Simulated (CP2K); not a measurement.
# NS (SMILES [N]=S) at AM1

Aim: the vertical doublet–quartet gap of NS at AM1, from 2 runs. 

Program for the calculation: CP2K 2026.2.

19 further runs of the same task are left out: 18 that didn't finish, 1 set aside as unsound or not needed.

**The experiment to reproduce.**

NIST CCCBDB quotes, for the gas: dipole moment 1.81 D.

The runs below are set against these values where they give the same quantity.

**1. The structure to begin with**

The species is NS (2 atoms), meant as a doublet with charge 0. SMILES: `[N]=S`. The coordinates come from a PBE0-D4/def2-TZVP relaxation.

Bond lengths: N1–S2 1.486 Å.

**2. A single-point energy at AM1**

Contents of run.inp:

```
&GLOBAL
   PROJECT run
   RUN_TYPE ENERGY
   PRINT_LEVEL MEDIUM
&END
&FORCE_EVAL
   METHOD Quickstep
   &DFT
      CHARGE 0
      MULTIPLICITY 2
      UKS T
      &QS
         METHOD AM1
         EPS_DEFAULT 1.0E-10
         &SE
            &COULOMB
               CUTOFF [angstrom] 50
               RC_RANGE [angstrom] 0
            &END
            &EXCHANGE
               CUTOFF [angstrom] 50
               RC_RANGE [angstrom] 0
            &END
         &END
      &END
      &POISSON
         PERIODIC NONE
         POISSON_SOLVER ANALYTIC
      &END
      # SCF settings
      &SCF
         SCF_GUESS ATOMIC
         EPS_SCF 1.0E-07
         MAX_SCF 80
         ADDED_MOS 4
         &DIAGONALIZATION
            ALGORITHM STANDARD
         &END
         &MIXING
            METHOD DIRECT_P_MIXING
            ALPHA 0.4
         &END
      &END
      # extra output
      &PRINT
         &MOMENTS
            PERIODIC F
            REFERENCE COM
            MAX_MOMENT 1
         &END
         &MO ON
            ENERGIES T
            OCCUPATION_NUMBERS T
            NDIGITS 6
            &EACH
               QS_SCF 0
            &END
            ADD_LAST NUMERIC
         &END
         &HIRSHFELD OFF
         &END
      &END
   &END
   # structure
   &SUBSYS
      &CELL
         ABC [angstrom] 16 16 17.5
         PERIODIC NONE
      &END
      &COORD
         N      0.000000     0.000000    -0.011220
         S      0.000000     0.000000     1.474400
      &END
      &TOPOLOGY
         &CENTER_COORDINATES
         &END
      &END
   &END
&END
```

The run is started by

```console
$ OMP_NUM_THREADS=1 cp2k.psmp -i run.inp -o run.out
```

What it wrote (excerpt; [...] marks lines left out):

```text
CP2K| version string:                                       CP2K version 2026.2
[...]
 GLOBAL| Method name                                                        CP2K
[...]
 GLOBAL| Run type                                                         ENERGY
[...]
 *** WARNING in qs_environment.F:2191 :: More ADDED_MOs requested for beta ***
 *** spin than available.                                                  ***
 *** WARNING in qs_environment.F:2210 :: More added MOs requested than     ***
 *** available. The full set of unoccupied MOs will be used. Use           ***
 *** 'ADDED_MOS -1' to always use all available MOs and to get rid of this ***
[...]
                             - Atoms:                                          2
[...]
                             - Spherical basis functions:                      8
[...]
 Number of electrons:                                                          6
[...]
     1 P_Mix/Diag. 0.40E+00    0.0     0.49476302       -13.0282817210 -1.30E+01
[...]
    26 DIIS/Diag.  0.23E-06    0.0     0.00000007       -14.6736213954 -3.34E-13
  *** SCF run converged in    26 steps ***
  Core-core repulsion energy [eV]:                            238.84538941346688
  Core Hamiltonian energy [eV]:                              -643.47840641952325
  Two-electron integral energy [eV]:                           10.68694529999859
  Electronic energy [eV]:                                    -638.13493376952397
  Total energy [eV]:                                         -399.28954435605715
  Atomic reference energy [eV]:                               401.91945568417742
  Heat of formation [kcal/mol]:                                60.64720078083699
[...]
 SE_DIPOLE| Moment [Debye]          0.00000000       0.00000000      -1.44316398
 SE_DIPOLE| Derivative [a.u.]       0.00000000       0.00000000       0.00000000
 ENERGY| Total FORCE_EVAL ( QS ) energy [hartree]            -14.673621395401856
[...]
```

Run time: 0.24 s. Hardware: 1 thread of Arm Neoverse V2, shared host.

**3. The quartet**

Contents of gas.inp:

```
&GLOBAL
 PROJECT gas
 RUN_TYPE ENERGY
 PRINT_LEVEL MEDIUM
&END GLOBAL

&FORCE_EVAL
 METHOD QUICKSTEP
 &DFT
  MULTIPLICITY 4
  UKS T
  &QS
   METHOD AM1
   EPS_DEFAULT 1.0E-10
   &SE
    &COULOMB
     CUTOFF [angstrom] 50
     RC_RANGE [angstrom] 0
    &END COULOMB
    &EXCHANGE
     CUTOFF [angstrom] 50
     RC_RANGE [angstrom] 0
    &END EXCHANGE
   &END SE
  &END QS
  &POISSON
   PERIODIC NONE
   POISSON_SOLVER ANALYTIC
  &END POISSON
  &SCF
   SCF_GUESS ATOMIC
   EPS_SCF 1.0E-07
   MAX_SCF 80
   ADDED_MOS 4
   &DIAGONALIZATION
    ALGORITHM STANDARD
   &END DIAGONALIZATION
   &MIXING
    METHOD DIRECT_P_MIXING
    ALPHA 0.4
   &END MIXING
  &END SCF
  &PRINT
   &MOMENTS
    PERIODIC F
    REFERENCE COM
    MAX_MOMENT 1
   &END MOMENTS
   &MO ON
    ENERGIES T
    OCCUPATION_NUMBERS T
    NDIGITS 6
    &EACH
     QS_SCF 0
    &END EACH
    ADD_LAST NUMERIC
   &END MO
   &HIRSHFELD OFF
   &END HIRSHFELD
  &END PRINT
 &END DFT
 &SUBSYS
  &CELL
   ABC 16 16 17.5
   PERIODIC NONE
  &END CELL
  &COORD
   N      0.000000     0.000000    -0.011220
   S      0.000000     0.000000     1.474400
  &END COORD
  &TOPOLOGY
   &CENTER_COORDINATES
   &END CENTER_COORDINATES
  &END TOPOLOGY
 &END SUBSYS
&END FORCE_EVAL
```

The run is started by

```console
$ OMP_NUM_THREADS=1 cp2k.psmp -i gas.inp -o gas.out
```

What it wrote (excerpt; [...] marks lines left out):

```text
CP2K| version string:                                       CP2K version 2026.2
[...]
 GLOBAL| Method name                                                        CP2K
[...]
 GLOBAL| Run type                                                         ENERGY
[...]
 *** WARNING in qs_environment.F:2210 :: More added MOs requested than     ***
 *** available. The full set of unoccupied MOs will be used. Use           ***
 *** 'ADDED_MOS -1' to always use all available MOs and to get rid of this ***
[...]
                             - Atoms:                                          2
[...]
                             - Spherical basis functions:                      8
[...]
 Number of electrons:                                                          7
[...]
     1 P_Mix/Diag. 0.40E+00    0.0     0.60256792       -13.0282817210 -1.30E+01
[...]
    18 DIIS/Diag.  0.44E-07    0.0     0.00000010       -14.5866349522 -2.01E-13
  *** SCF run converged in    18 steps ***
  Core-core repulsion energy [eV]:                            238.84538941346688
  Core Hamiltonian energy [eV]:                              -638.61177184220037
  Two-electron integral energy [eV]:                            5.68771913839621
  Electronic energy [eV]:                                    -635.76791227300237
  Total energy [eV]:                                         -396.92252285953538
  Atomic reference energy [eV]:                               401.91945568417742
  Heat of formation [kcal/mol]:                               115.23201754525424
[...]
 SE_DIPOLE| Moment [Debye]         -0.00000000      -0.00000000      -1.26311412
 SE_DIPOLE| Derivative [a.u.]       0.00000000       0.00000000       0.00000000
 ENERGY| Total FORCE_EVAL ( QS ) energy [hartree]            -14.586634952191199
[...]
```

Run time: 0.22 s. Hardware: 1 thread of Arm Neoverse V2, shared host.

**4. Outcome**

Level: AM1.

| quantity | value |
| --- | --- |
| doublet: total energy | -14.67362 Eh |
| doublet: dipole moment | 1.44 D |
| doublet: HOMO energy (highest over α and β) | -9.39 eV |
| doublet: LUMO energy (lowest over α and β) | -1.27 eV |
| doublet: heat of formation | 60.6 kcal/mol |
| quartet: total energy | -14.58663 Eh |
| quartet: dipole moment | 1.26 D |
| quartet: HOMO energy (highest over α and β) | -9.60 eV |
| quartet: LUMO energy (lowest over α and β) | -3.62 eV |
| quartet: heat of formation | 115.2 kcal/mol |
| vertical energy of the quartet above the doublet | 2.367 eV |

**Reading.** At this shape the quartet lies 2.37 eV (228 kJ/mol) above the doublet. Experiment gives 1.81 D for the dipole moment (NIST CCCBDB), so the computed value is 0.37 D (20 %) too low.
